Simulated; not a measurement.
**Question.** PbO2 (rutile, P4_2/mnm) is relaxed with DFT-PBE with PAW potentials. What lattice parameters of the conventional cell result?

**Answer.** a = 5.082 Å, c = 3.444 Å.

**Question.** Give the free coordinates with the occupied sites.

**Answer.** In one choice of origin and axes:

```
atom  site  symmetry       x       y       z
----  ----  --------  ------  ------  ------
Pb      2a      m.mm  0.0000  0.0000  0.0000
O       4f      m.2m  0.3080  0.3080  0.0000
```

**Question.** Is it a metal or does it have a gap at this level?

**Answer.** No gap at this level.

Measured, for comparison: a (Å) 4.958 [room temperature; as given in Zenji Hiroi, Progress in Solid State Chemistry (2015), arXiv:1503.02262] against 5.082; c (Å) 3.388 [room temperature; as given in Zenji Hiroi, Progress in Solid State Chemistry (2015), arXiv:1503.02262] against 3.444. The calculation is for a static lattice.

The PBE relaxation kept the symmetry of its start. Spin–orbit coupling is left out wherever it is not named.

Potentials: the later of the program's two PAW sets.
